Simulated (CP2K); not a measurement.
# C4H6 (cyclobutene) at PM3

Aim: the vertical ionisation energy of C4H6 (cyclobutene) at PM3, from 2 runs. 

The calculation is run with CP2K 2026.2.

4 further runs of the same task are left out: 4 set aside as unsound or not needed.

**The experiment to reproduce.**

NIST CCCBDB quotes, for the gas: dipole moment 0.13 D.

How close the calculation comes is told below.

## 1. The system as given

The species is C4H6 (10 atoms), meant as a singlet with charge 0. SMILES: `C1=CCC1`. The shape is that of a PBE0-D4/def2-TZVP optimisation.

Bond lengths: C1–C2 1.334 Å, C2–C3 1.508 Å, C1–C4 1.508 Å, C3–C4 1.558 Å, C1–H5 1.084 Å, C2–H6 1.084 Å, C3–H7 1.093 Å, C3–H8 1.094 Å, C4–H9 1.093 Å, C4–H10 1.094 Å. Some angles: C1–C2–C3 94.3°, C2–C1–C4 94.3°, C2–C3–C4 85.7°, C1–C4–C3 85.7°, C1–C2–H6 133.5°, C3–C2–H6 132.2°, C2–C1–H5 133.5°, C4–C1–H5 132.2°, C2–C3–H7 115.8°, C2–C3–H8 115.8°.

## 2. The energy at PM3

Contents of molecule.inp:

```
&GLOBAL
  PROJECT molecule
  RUN_TYPE ENERGY
  PRINT_LEVEL MEDIUM
&END GLOBAL
&FORCE_EVAL
  METHOD QUICKSTEP
  &DFT
    ! Quickstep
    &QS
      METHOD PM3
      EPS_DEFAULT 1.0E-10
      &SE
        &COULOMB
          CUTOFF [angstrom] 50
          RC_RANGE [angstrom] 0
        &END COULOMB
        &EXCHANGE
          CUTOFF [angstrom] 50
          RC_RANGE [angstrom] 0
        &END EXCHANGE
      &END SE
    &END QS
    &POISSON
      PERIODIC NONE
      POISSON_SOLVER ANALYTIC
    &END POISSON
    &SCF
      SCF_GUESS ATOMIC
      EPS_SCF 1.0E-06
      MAX_SCF 50
      &OT
        MINIMIZER DIIS
        PRECONDITIONER FULL_SINGLE_INVERSE
      &END OT
      &OUTER_SCF
        EPS_SCF 1.0E-06
        MAX_SCF 5
      &END OUTER_SCF
    &END SCF
    ! extra output
    &PRINT
      &MOMENTS
        PERIODIC F
        REFERENCE COM
        MAX_MOMENT 1
      &END MOMENTS
      &MO_CUBES
        NLUMO 5
        NHOMO -1
        WRITE_CUBE F
      &END MO_CUBES
      &HIRSHFELD OFF
      &END HIRSHFELD
    &END PRINT
  &END DFT
  ! atoms, cell and kinds
  &SUBSYS
    ! box in angstrom
    &CELL
      ABC 15.9 15.8 14.7
      PERIODIC NONE
    &END CELL
    &COORD
      C      7.820100     8.829800     6.886950
      C      7.055100     7.941100     7.522950
      C      8.165800     6.935100     7.688450
      C      9.059400     7.973300     6.945450
      H      7.633700     9.814100     6.472450
      H      6.012600     7.930800     7.820350
      H      8.031300     5.985900     7.162650
      H      8.467600     6.723400     8.717950
      H      9.887400     8.372900     7.537350
      H      9.451100     7.635300     5.982050
    &END COORD
  &END SUBSYS
&END FORCE_EVAL
```

Launch:

```sh
OMP_NUM_THREADS=1 cp2k.psmp molecule.inp > molecule.out
```

The program printed, cut to the lines that bear on the results:

```text
CP2K| version string:                                       CP2K version 2026.2
[...]
 GLOBAL| Method name                                                        CP2K
[...]
 GLOBAL| Run type                                                         ENERGY
[...]
                             - Atoms:                                         10
[...]
                             - Spherical basis functions:                     22
[...]
 Number of electrons:                                                         22
[...]
     1 OT DIIS     0.80E-01    0.0     0.35227948       -15.9437747682 -1.59E+01
[...]
    13 OT DIIS     0.80E-01    0.0     0.00000051       -20.7595706672 -1.04E-10
  *** SCF run converged in    13 steps ***
  Core-core repulsion energy [eV]:                           1381.27328172951388
  Core Hamiltonian energy [eV]:                              -841.12129791236327
  Two-electron integral energy [eV]:                        -2210.09725988168475
  Electronic energy [eV]:                                   -1946.16992785320531
  Total energy [eV]:                                         -564.89664612369165
  Atomic reference energy [eV]:                               566.55769702578766
  Heat of formation [kcal/mol]:                                38.30474681388185
[...]
 SE_DIPOLE| Moment [Debye]         -0.11769814       0.09323193      -0.01123097
 SE_DIPOLE| Derivative [a.u.]       0.00000000       0.00000000       0.00000000
 *** WARNING in qs_scf_post_se.F:140 :: Printing of MO cube files not ***
 *** implemented for Semi-Empirical method.                           ***
 ENERGY| Total FORCE_EVAL ( QS ) energy [hartree]            -20.759570667244319
[...]
```

Wall time 0.6 s (1 thread of Arm Neoverse V2, shared host).

## 3. The doublet cation at the same level

Contents of molecule.inp:

```
&GLOBAL
  PROJECT_NAME molecule
  RUN_TYPE ENERGY
  PRINT_LEVEL MEDIUM
&END

&FORCE_EVAL
  METHOD QUICKSTEP
  &DFT
    CHARGE 1
    MULTIPLICITY 2
    UNRESTRICTED_KOHN_SHAM T
    &QS
      METHOD PM3
      EPS_DEFAULT 1.0E-10
      &SE
        &COULOMB
          CUTOFF [angstrom] 50
          RC_RANGE [angstrom] 0
        &END
        &EXCHANGE
          CUTOFF [angstrom] 50
          RC_RANGE [angstrom] 0
        &END
      &END
    &END
    &POISSON
      PERIODIC NONE
      POISSON_SOLVER ANALYTIC
    &END
    &SCF
      SCF_GUESS ATOMIC
      EPS_SCF 1.0E-06
      MAX_SCF 50
      &OT
        MINIMIZER DIIS
        PRECONDITIONER FULL_SINGLE_INVERSE
      &END
      &OUTER_SCF
        EPS_SCF 1.0E-06
        MAX_SCF 5
      &END
    &END
    ! extra output
    &PRINT
      &MOMENTS
        PERIODIC F
        REFERENCE COM
        MAX_MOMENT 1
      &END
      &MO_CUBES
        NLUMO 5
        NHOMO -1
        WRITE_CUBE F
      &END
      &HIRSHFELD OFF
      &END
    &END
  &END
  ! structure
  &SUBSYS
    &CELL
      ABC 15.9 15.8 14.7
      PERIODIC NONE
    &END
    &COORD
      C      7.820100     8.829800     6.886950
      C      7.055100     7.941100     7.522950
      C      8.165800     6.935100     7.688450
      C      9.059400     7.973300     6.945450
      H      7.633700     9.814100     6.472450
      H      6.012600     7.930800     7.820350
      H      8.031300     5.985900     7.162650
      H      8.467600     6.723400     8.717950
      H      9.887400     8.372900     7.537350
      H      9.451100     7.635300     5.982050
    &END
  &END
&END
```

Launch:

```sh
OMP_NUM_THREADS=1 cp2k.psmp molecule.inp > molecule.out
```

The program printed, cut to the lines that bear on the results:

```text
CP2K| version string:                                       CP2K version 2026.2
[...]
 GLOBAL| Method name                                                        CP2K
[...]
 GLOBAL| Run type                                                         ENERGY
[...]
                             - Atoms:                                         10
[...]
                             - Spherical basis functions:                     22
[...]
 Number of electrons:                                                         11
[...]
     1 OT DIIS     0.80E-01    0.0     0.18647744       -15.6434590271 -1.56E+01
[...]
    22 OT DIIS     0.80E-01    0.0     0.00000064       -20.4052676638 -3.29E-10
  *** SCF run converged in    22 steps ***
  Core-core repulsion energy [eV]:                           1381.27328172951388
  Core Hamiltonian energy [eV]:                              -814.09399308317279
  Two-electron integral energy [eV]:                        -2244.86971948144719
  Electronic energy [eV]:                                   -1936.52885282389639
  Total energy [eV]:                                         -555.25557109438239
  Atomic reference energy [eV]:                               566.55769702578766
  Heat of formation [kcal/mol]:                               260.63323629323941
[...]
 SE_DIPOLE| Moment [Debye]          1.25393585      -0.99385843       0.11952374
 SE_DIPOLE| Derivative [a.u.]       0.00000000       0.00000000       0.00000000
 *** WARNING in qs_scf_post_se.F:140 :: Printing of MO cube files not ***
 *** implemented for Semi-Empirical method.                           ***
 ENERGY| Total FORCE_EVAL ( QS ) energy [hartree]            -20.405267663761226
[...]
```

Run time: 1.1 s. Hardware: 1 thread of Arm Neoverse V2, shared host.

## 4. Results

Level: PM3.

```
                                          quantity           value
                        singlet C4H6: total energy    -20.75957 Eh
                       singlet C4H6: dipole moment          0.15 D
                   singlet C4H6: heat of formation   38.3 kcal/mol
                      doublet cation: total energy    -20.40527 Eh
                 doublet cation: heat of formation  260.6 kcal/mol
vertical ionisation energy (to the doublet cation)        9.641 eV
```

What this shows: The vertical ionisation energy comes to 9.64 eV (222 kcal/mol). Experiment gives 0.13 D for the dipole moment (NIST CCCBDB), so the computed value is 0.02 D (16 %) too high.
